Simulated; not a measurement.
**CH₂Li (doublet): from Hartree-Fock to the top rungs at distance C1–Li2 = 2.984 Å, 6-31G**

Aim: climb from Hartree-Fock through coupled cluster and multireference methods for CH₂Li (doublet) at one geometry and basis, and see what each rung misses.

Program: an electronic-structure code, Gaussian basis. Level of theory: 6-31G, core rule «outside noble gas», up to 2 orbitals frozen. These are calculated values, not measurements.

Plan: UHF; CCSD(T) on ROHF; CCSD(T) on UHF; BCCD(T) on ROHF; CISD as a restricted active space (open shells left free, so some higher excitations enter); CCSDT(Q) on ROHF; CCSDT(Q) on UHF; CCSDTQ on ROHF; CASSCF and MRCISD+Q, 3 electrons in 3 orbitals; CASSCF and NEVPT2, 3 electrons in 3 orbitals; Full CI.

51 further runs of the same task are left out: 33 for a known fault of the program, 12 that didn't finish, 6 set aside as unsound or not needed. Runs told in other sessions of the task aren't counted.

**1. The geometry**

The geometry derives from a PBE0/def2-TZVP stationary point (not a proven minimum). One bond is set to the value named and the two fragments are kept rigid.

4 atoms, charge 0, spin multiplicity 2.

Atoms are counted from 1 here; the program's logs count them from 0.

Bond lengths: C1–H3 1.100 Å, C1–H4 1.100 Å. Angles: H3–C1–H4 105.6°.

Geometry (Å):

```
atom    x (Å)     y (Å)     z (Å)
  C1  0.00000   0.00000   0.92387
 Li2  0.00000   0.00000  -2.06013
  H3  0.00000   0.87616   1.58892
  H4  0.00000  -0.87616   1.58892
```

In the tables R marks a restricted open-shell determinant and U an unrestricted one; 'pair' is the active space of 3 electrons in 3 orbitals; energies count from the table's Hartree-Fock row.

**2. UHF**

Contents of in.yaml:

```yaml
crystal:
  periodic: [false, false, false]
  atoms:
    - {symbol: C, position_ang: [0.000000, 0.000000, 0.923868]}
    - {symbol: Li, position_ang: [0.000000, 0.000000, -2.060132]}
    - {symbol: H, position_ang: [0.000000, 0.876160, 1.588923]}
    - {symbol: H, position_ang: [0.000000, -0.876160, 1.588923]}
basis:
  gaussian: {orbitals: 6-31G}
magnetization: {spin_polarized: true, initial_magnetization: 1}
hamiltonian: {xc: hf}
output: {orbitals: {seedname: orbitals}}
```

Run with:

```bash
> dft run in.yaml --threads 1 --pin off --events-out ev --progress --plain --max-ram 2393MiB
```

Log:

```text
Functional definition: HF
  name "HF"
  cite "Fock, Z. Phys. 61, 126 (1930) doi:10.1007/BF01340294"
  parent pbe
  exchange = exact_x
  correlation = 0
317 factors; integrals over basis functions are off by at most 2.8e-4 eV
mean field evaluation 1: about -1258.7843 eV, gradient 1.4e1 eV
mean field evaluation 2: about -1258.7850 eV, gradient 1.4e1 eV
mean field evaluation 4: about -1260.3805 eV, gradient 1.5e0 eV
mean field evaluation 8: about -1260.0542 eV, gradient 3.9e0 eV
mean field evaluation 16: about -1260.9338 eV, gradient 3.0e-5 eV
mean field evaluation 32: about -1260.9170 eV, gradient 3.9e-1 eV
mean field evaluation 64: about -1258.3707 eV, gradient 1.1e1 eV
mean field evaluation 96: about -1259.7868 eV, gradient 1.4e-1 eV
mean field evaluation 128: about -1259.9929 eV, gradient 4.4e0 eV
mean field -1260.93384296 eV, -46.3384640372 hartree, gradient 3.0e-5 eV, S^2 1.509159; 3 other end points of the search recorded, 0 dependent functions left out
reference -1260.93384296 eV, -46.3384640372 hartree; 6, 5 occupied and 16, 17 virtual orbitals, 317 factors
Total energy: -1260.93384296 eV, -46.3384640372 hartree
```

Run time: 0.21 s. Hardware: 1 thread of AMD EPYC 7B13, shared host.

From the report: ⟨S²⟩ of the determinant 1.509 (pure doublet: 0.75). The determinant of HF (⟨S²⟩ 1.51) is far from a pure spin state, so its energy mixes those of several spin states; that is harmless only where they are near-degenerate.

**3. CCSD(T) on ROHF**

in.yaml: that of step 2 with these lines changed.

```diff
@@ -9,4 +9,4 @@
   gaussian: {orbitals: 6-31G}
-magnetization: {spin_polarized: true, initial_magnetization: 1}
-hamiltonian: {xc: hf}
-output: {orbitals: {seedname: orbitals}}
+magnetization: {spin_polarized: false, initial_magnetization: 1}
+correlation: {method: ccsd_t, electrons: outside_noble_gas}
+output: {forces: true}
```

Launched as before.

Log, cut to the lines that bear on the results:

```text
Functional definition: HF
  name "HF"
  cite "Fock, Z. Phys. 61, 126 (1930) doi:10.1007/BF01340294"
  parent pbe
[...]
317 factors; integrals over basis functions are off by at most 2.8e-4 eV
[...]
mean field -1260.27469143 eV, -46.3142406651 hartree, gradient 1.3e-6 eV, S^2 0.750000; 13 other end points of the search recorded, 0 dependent functions left out
[...]
determinant -1260.27469143 eV, -46.3142406651 hartree, with singles and doubles -1263.35040768 eV, -46.4272711527 hartree
determinant -1259.78698298 eV, -46.2963177102 hartree, with singles and doubles -1262.18255185 eV, -46.3843532423 hartree
determinant -1258.18538518 eV, -46.2374600765 hartree, with singles and doubles -1260.59601978 eV, -46.3260492644 hartree
determinant -1257.72525366 eV, -46.2205505551 hartree, with singles and doubles -1260.45340936 eV, -46.3208084280 hartree
[...]
2 core orbitals not correlated: weight in the atoms' cores, before any rotation towards them, 1.000 or more for the frozen orbitals, at most 0.000 for the correlated occupied ones
reference -1260.27469143 eV, -46.3142406651 hartree; 4, 3 occupied and 16, 17 virtual orbitals, 317 factors
second order -2.37944005 eV of doubles, -0.04213701 eV of singles
cycle   1  -3.09210338 eV  change    8.4e-7 eV  update   3.8e-6
[...]
cycle   4  -3.09210528 eV  change   -1.2e-6 eV  update   6.8e-7
perturbative correction -0.09697011 eV, -0.0035635859 hartree
[...]
Total energy: -1263.46376682 eV, -46.4314370240 hartree
Atom 0 at     0.000000     0.000000     0.923868 Å, force    -0.000000    -0.000000    -0.307200 eV/Å
Atom 1 at     0.000000     0.000000    -2.060132 Å, force    -0.000000     0.000000     1.327189 eV/Å
Atom 2 at     0.000000     0.876160     1.588923 Å, force    -0.000000     0.730937    -0.509994 eV/Å
Atom 3 at     0.000000    -0.876160     1.588923 Å, force     0.000000    -0.730937    -0.509994 eV/Å
Dipole moment:    -0.000000     0.000000    -1.116444 e Å
```

It took 1.2 s on 1 thread of AMD EPYC 7B13, shared host.

From the report: correlation -3.1891 eV; T1 0.074; largest double amplitude 0.09.

**4. CCSD(T) on UHF**

in.yaml: that of step 3 with these lines changed.

```diff
@@ -9,3 +9,3 @@
   gaussian: {orbitals: 6-31G}
-magnetization: {spin_polarized: false, initial_magnetization: 1}
+magnetization: {spin_polarized: true, initial_magnetization: 1}
 correlation: {method: ccsd_t, electrons: outside_noble_gas}
```

Launched as before.

Log, cut to the lines that bear on the results:

```text
Functional definition: HF
  name "HF"
  cite "Fock, Z. Phys. 61, 126 (1930) doi:10.1007/BF01340294"
  parent pbe
[...]
317 factors; integrals over basis functions are off by at most 2.8e-4 eV
[...]
mean field -1260.93384296 eV, -46.3384640372 hartree, gradient 1.5e-6 eV, S^2 1.509158; 22 other end points of the search recorded, 0 dependent functions left out
determinant -1260.93384296 eV, -46.3384640372 hartree, with singles and doubles -1263.33277038 eV, -46.4266229937 hartree
determinant -1260.24179419 eV, -46.3130317141 hartree, with singles and doubles -1262.31581926 eV, -46.3892507295 hartree
determinant -1260.11427377 eV, -46.3083454250 hartree, with singles and doubles -1263.19624228 eV, -46.4216056788 hartree
determinant -1259.78746557 eV, -46.2963354450 hartree, with singles and doubles -1262.18262059 eV, -46.3843557686 hartree
[...]
2 core orbitals not correlated: weight in the atoms' cores, before any rotation towards them, 1.000 or more for the frozen orbitals, at most 0.000 for the correlated occupied ones
reference -1260.93384296 eV, -46.3384640372 hartree; 4, 3 occupied and 16, 17 virtual orbitals, 317 factors
second order -1.69711842 eV of doubles, -0.00000000 eV of singles
cycle   1  -2.45417103 eV  change   -7.6e-7 eV  update   3.1e-6
[...]
cycle   4  -2.45416835 eV  change    1.0e-6 eV  update   6.3e-7
perturbative correction -0.05688658 eV, -0.0020905432 hartree
[...]
Total energy: -1263.44489789 eV, -46.4307436039 hartree
Atom 0 at     0.000000     0.000000     0.923868 Å, force     0.000000    -0.000000    -0.316655 eV/Å
Atom 1 at     0.000000     0.000000    -2.060132 Å, force    -0.000000     0.000000     1.348819 eV/Å
Atom 2 at     0.000000     0.876160     1.588923 Å, force     0.000000     0.712317    -0.516082 eV/Å
Atom 3 at     0.000000    -0.876160     1.588923 Å, force    -0.000000    -0.712317    -0.516082 eV/Å
Dipole moment:     0.000000    -0.000000    -1.139194 e Å
```

Run time: 1.9 s. Hardware: 1 thread of AMD EPYC 7B13, shared host.

From the report: ⟨S²⟩ of the determinant 1.509 (pure doublet: 0.75); correlation -2.5111 eV; T1 0.120; largest double amplitude 0.11. The determinant of CCSD(T) (⟨S²⟩ 1.51) is far from a pure spin state, so its energy mixes those of several spin states; high orders of coupled cluster remove much of that, low ones don't.

**5. BCCD(T) on ROHF**

in.yaml: that of step 4 with these lines changed.

```diff
@@ -9,4 +9,3 @@
   gaussian: {orbitals: 6-31G}
-magnetization: {spin_polarized: true, initial_magnetization: 1}
-correlation: {method: ccsd_t, electrons: outside_noble_gas}
-output: {forces: true}
+magnetization: {spin_polarized: false, initial_magnetization: 1}
+correlation: {method: bccd_t, electrons: outside_noble_gas}
```

Same command.

Log, cut to the lines that bear on the results:

```text
Functional definition: HF
  name "HF"
  cite "Fock, Z. Phys. 61, 126 (1930) doi:10.1007/BF01340294"
  parent pbe
[...]
317 factors; integrals over basis functions are off by at most 2.8e-4 eV
[...]
mean field -1260.27469143 eV, -46.3142406651 hartree, gradient 1.3e-6 eV, S^2 0.750000; 13 other end points of the search recorded, 0 dependent functions left out
[...]
determinant -1260.27469143 eV, -46.3142406651 hartree, with singles and doubles -1263.35040768 eV, -46.4272711527 hartree
determinant -1259.78698298 eV, -46.2963177102 hartree, with singles and doubles -1262.18255185 eV, -46.3843532423 hartree
determinant -1258.18538518 eV, -46.2374600765 hartree, with singles and doubles -1260.59601978 eV, -46.3260492644 hartree
determinant -1257.72525366 eV, -46.2205505551 hartree, with singles and doubles -1260.45340936 eV, -46.3208084280 hartree
[...]
determinant -1259.65635100 eV, -46.2915170736 hartree, with singles and doubles -1263.36057392 eV, -46.4276447551 hartree
determinant -1259.65635100 eV, -46.2915170736 hartree, with singles and doubles -1263.36415464 eV, -46.4277763441 hartree
determinant -1260.27469143 eV, -46.3142406651 hartree, with singles and doubles -1263.36679565 eV, -46.4278733993 hartree
unrestricted determinant -1260.93384296 eV, -46.3384640372 hartree, S^2 1.5092
2 core orbitals not correlated: weight in the atoms' cores, before any rotation towards them, 1.000 or more for the frozen orbitals, at most 0.000 for the correlated occupied ones
reference -1260.27469143 eV, -46.3142406651 hartree; 4, 3 occupied and 16, 17 virtual orbitals, 317 factors
second order -2.37944005 eV of doubles, -0.04213701 eV of singles
cycle   1  -3.08675244 eV  change    5.4e-3 eV  update   3.8e-2
[...]
cycle  17  -3.09130383 eV  change   -4.5e-7 eV  update   5.0e-6
perturbative correction -0.08725341 eV, -0.0032065035 hartree
Total energy: -1263.45324866 eV, -46.4310504889 hartree
```

It took 1.4 s on 1 thread of AMD EPYC 7B13, shared host.

From the report: correlation -3.1786 eV; largest double amplitude 0.09.

**6. CISD as a restricted active space (open shells left free, so some higher excitations enter)**

in.yaml: that of step 5 with these lines changed.

```diff
@@ -10,2 +10,2 @@
 magnetization: {spin_polarized: false, initial_magnetization: 1}
-correlation: {method: bccd_t, electrons: outside_noble_gas}
+correlation: {active_space: {ras: {orbitals: [3, 1, 16], electrons: 7, max_holes: 2, max_particles: 2}, fixed_orbitals: true}}
```

Same command.

Log:

```text
Functional definition: HF
  name "HF"
  cite "Fock, Z. Phys. 61, 126 (1930) doi:10.1007/BF01340294"
  parent pbe
  exchange = exact_x
  correlation = 0
317 factors; integrals over basis functions are off by at most 2.8e-4 eV
mean field evaluation 1: about -1258.7838 eV, gradient 1.9e1 eV
mean field evaluation 2: about -1258.7843 eV, gradient 1.9e1 eV
mean field evaluation 4: about -1259.0216 eV, gradient 1.2e1 eV
mean field evaluation 8: about -1259.7858 eV, gradient 3.1e-1 eV
mean field evaluation 16: about -1258.7838 eV, gradient 1.9e1 eV
mean field evaluation 32: about -1260.2747 eV, gradient 1.3e-5 eV
mean field evaluation 64: about -1260.2747 eV, gradient 1.7e-6 eV
mean field evaluation 96: about -1259.7801 eV, gradient 4.5e-1 eV
mean field -1260.27469143 eV, -46.3142406651 hartree, gradient 1.7e-6 eV, S^2 0.750000; 9 other end points of the search recorded, 0 dependent functions left out
reference -1260.27469143 eV, -46.3142406651 hartree; 6, 5 occupied and 16, 17 virtual orbitals, 317 factors
state -1263.16632759 eV, -46.4205063341 hartree
Total energy: -1263.16632759 eV, -46.4205063341 hartree
```

Run time: 0.64 s. Hardware: 1 thread of AMD EPYC 7B13, shared host.

From the report: 1,949 determinants.

**7. CCSDT(Q) on ROHF**

in.yaml: that of step 6 with these lines changed.

```diff
@@ -10,2 +10,2 @@
 magnetization: {spin_polarized: false, initial_magnetization: 1}
-correlation: {active_space: {ras: {orbitals: [3, 1, 16], electrons: 7, max_holes: 2, max_particles: 2}, fixed_orbitals: true}}
+correlation: {method: ccsdt_q, electrons: outside_noble_gas}
```

The command is unchanged.

Log, cut to the lines that bear on the results:

```text
Functional definition: HF
  name "HF"
  cite "Fock, Z. Phys. 61, 126 (1930) doi:10.1007/BF01340294"
  parent pbe
[...]
490 factors; integrals over basis functions are off by at most 1.7e-7 eV
[...]
mean field -1260.27467757 eV, -46.3142401558 hartree, gradient 9.4e-6 eV, S^2 0.750000; 13 other end points of the search recorded, 0 dependent functions left out
[...]
determinant -1260.27467757 eV, -46.3142401558 hartree, with singles and doubles -1263.35039817 eV, -46.4272708032 hartree
determinant -1259.78695392 eV, -46.2963166422 hartree, with singles and doubles -1262.18253119 eV, -46.3843524834 hartree
determinant -1258.18536709 eV, -46.2374594120 hartree, with singles and doubles -1260.59600875 eV, -46.3260488589 hartree
determinant -1257.72526352 eV, -46.2205509174 hartree, with singles and doubles -1260.45341619 eV, -46.3208086789 hartree
[...]
determinant -1259.65633363 eV, -46.2915164350 hartree, with singles and doubles -1263.36056333 eV, -46.4276443657 hartree
determinant -1259.65633363 eV, -46.2915164350 hartree, with singles and doubles -1263.36414379 eV, -46.4277759453 hartree
determinant -1260.27467757 eV, -46.3142401558 hartree, with singles and doubles -1263.36678560 eV, -46.4278730300 hartree
unrestricted determinant -1260.93383401 eV, -46.3384637083 hartree, S^2 1.5092
2 core orbitals not correlated: weight in the atoms' cores, before any rotation towards them, 1.000 or more for the frozen orbitals, at most 0.000 for the correlated occupied ones
reference -1260.27467757 eV, -46.3142401558 hartree; 4, 3 occupied and 16, 17 virtual orbitals, 490 factors
second order -2.37947262 eV of doubles, -0.04213639 eV of singles
cycle   1  -2.73430086 eV  change   -3.1e-1 eV  update   9.2e-2
[...]
cycle  32  -3.20625738 eV  change   -4.5e-7 eV  update   4.6e-7
perturbative correction -0.00850815 eV, -0.0003126688 hartree
Total energy: -1263.48944310 eV, -46.4323806100 hartree
```

Run time: 4.3 s. Hardware: 1 thread of AMD EPYC 7B13, shared host.

From the report: correlation -3.2148 eV; T1 0.073; largest double amplitude 0.15.

**8. CCSDT(Q) on UHF**

in.yaml: that of step 7 with these lines changed.

```diff
@@ -9,3 +9,3 @@
   gaussian: {orbitals: 6-31G}
-magnetization: {spin_polarized: false, initial_magnetization: 1}
+magnetization: {spin_polarized: true, initial_magnetization: 1}
 correlation: {method: ccsdt_q, electrons: outside_noble_gas}
```

Launched as before.

Log, cut to the lines that bear on the results:

```text
Functional definition: HF
  name "HF"
  cite "Fock, Z. Phys. 61, 126 (1930) doi:10.1007/BF01340294"
  parent pbe
[...]
490 factors; integrals over basis functions are off by at most 1.7e-7 eV
[...]
mean field -1260.93383401 eV, -46.3384637083 hartree, gradient 1.5e-6 eV, S^2 1.509161; 22 other end points of the search recorded, 0 dependent functions left out
determinant -1260.93383401 eV, -46.3384637083 hartree, with singles and doubles -1263.33275596 eV, -46.4266224638 hartree
determinant -1260.24177929 eV, -46.3130311664 hartree, with singles and doubles -1262.31580923 eV, -46.3892503609 hartree
determinant -1260.11426215 eV, -46.3083449979 hartree, with singles and doubles -1263.19622581 eV, -46.4216050735 hartree
determinant -1259.78743649 eV, -46.2963343765 hartree, with singles and doubles -1262.18259983 eV, -46.3843550055 hartree
[...]
determinant -1257.52255485 eV, -46.2131015112 hartree, with singles and doubles -1260.12310239 eV, -46.3086698709 hartree
determinant -1257.51091169 eV, -46.2126736333 hartree, with singles and doubles -1260.70120912 eV, -46.3299149010 hartree
determinant -1260.93383401 eV, -46.3384637083 hartree, with singles and doubles -1263.38800418 eV, -46.4286527984 hartree
determinant -1260.11426215 eV, -46.3083449979 hartree, with singles and doubles -1263.33002833 eV, -46.4265222254 hartree
2 core orbitals not correlated: weight in the atoms' cores, before any rotation towards them, 1.000 or more for the frozen orbitals, at most 0.000 for the correlated occupied ones
reference -1260.93383401 eV, -46.3384637083 hartree; 4, 3 occupied and 16, 17 virtual orbitals, 490 factors
second order -1.69714775 eV of doubles, -0.00000000 eV of singles
cycle   1  -1.99410346 eV  change   -3.0e-1 eV  update   6.8e-2
[...]
cycle  29  -2.54767733 eV  change   -1.9e-7 eV  update   4.2e-7
perturbative correction -0.00866121 eV, -0.0003182937 hartree
Total energy: -1263.49017256 eV, -46.4324074171 hartree
```

Wall time 4.4 s (1 thread of AMD EPYC 7B13, shared host).

From the report: ⟨S²⟩ of the determinant 1.509 (pure doublet: 0.75); correlation -2.5563 eV; T1 0.131; largest double amplitude 0.18. The determinant of CCSDT(Q) (⟨S²⟩ 1.51) is far from a pure spin state, so its energy mixes those of several spin states; high orders of coupled cluster remove much of that, low ones don't.

**9. CCSDTQ on ROHF**

in.yaml: that of step 8 with these lines changed.

```diff
@@ -9,3 +9,3 @@
   gaussian: {orbitals: 6-31G}
-magnetization: {spin_polarized: true, initial_magnetization: 1}
-correlation: {method: ccsdt_q, electrons: outside_noble_gas}
+magnetization: {spin_polarized: false, initial_magnetization: 1}
+correlation: {method: ccsdtq, electrons: outside_noble_gas}
```

Same command.

Log, cut to the lines that bear on the results:

```text
Functional definition: HF
  name "HF"
  cite "Fock, Z. Phys. 61, 126 (1930) doi:10.1007/BF01340294"
  parent pbe
[...]
490 factors; integrals over basis functions are off by at most 1.7e-7 eV
[...]
mean field -1260.27467757 eV, -46.3142401558 hartree, gradient 9.4e-6 eV, S^2 0.750000; 13 other end points of the search recorded, 0 dependent functions left out
[...]
determinant -1260.27467757 eV, -46.3142401558 hartree, with singles and doubles -1263.35039817 eV, -46.4272708032 hartree
determinant -1259.78695392 eV, -46.2963166422 hartree, with singles and doubles -1262.18253119 eV, -46.3843524834 hartree
determinant -1258.18536709 eV, -46.2374594120 hartree, with singles and doubles -1260.59600875 eV, -46.3260488589 hartree
determinant -1257.72526352 eV, -46.2205509174 hartree, with singles and doubles -1260.45341619 eV, -46.3208086789 hartree
[...]
determinant -1259.65633363 eV, -46.2915164350 hartree, with singles and doubles -1263.36056333 eV, -46.4276443657 hartree
determinant -1259.65633363 eV, -46.2915164350 hartree, with singles and doubles -1263.36414379 eV, -46.4277759453 hartree
determinant -1260.27467757 eV, -46.3142401558 hartree, with singles and doubles -1263.36678560 eV, -46.4278730300 hartree
unrestricted determinant -1260.93383401 eV, -46.3384637083 hartree, S^2 1.5092
2 core orbitals not correlated: weight in the atoms' cores, before any rotation towards them, 1.000 or more for the frozen orbitals, at most 0.000 for the correlated occupied ones
reference -1260.27467757 eV, -46.3142401558 hartree; 4, 3 occupied and 16, 17 virtual orbitals, 490 factors
second order -2.37947262 eV of doubles, -0.04213639 eV of singles
cycle   1  -2.73430086 eV  change   -3.1e-1 eV  update   9.2e-2
[...]
cycle  33  -3.21383123 eV  change    1.6e-7 eV  update   8.5e-7
Total energy: -1263.48850880 eV, -46.4323462750 hartree
```

Wall time 30 s (1 thread of AMD EPYC 7B13, shared host).

From the report: correlation -3.2138 eV; T1 0.073; largest double amplitude 0.15.

(Part 1 of 2 ends here.)
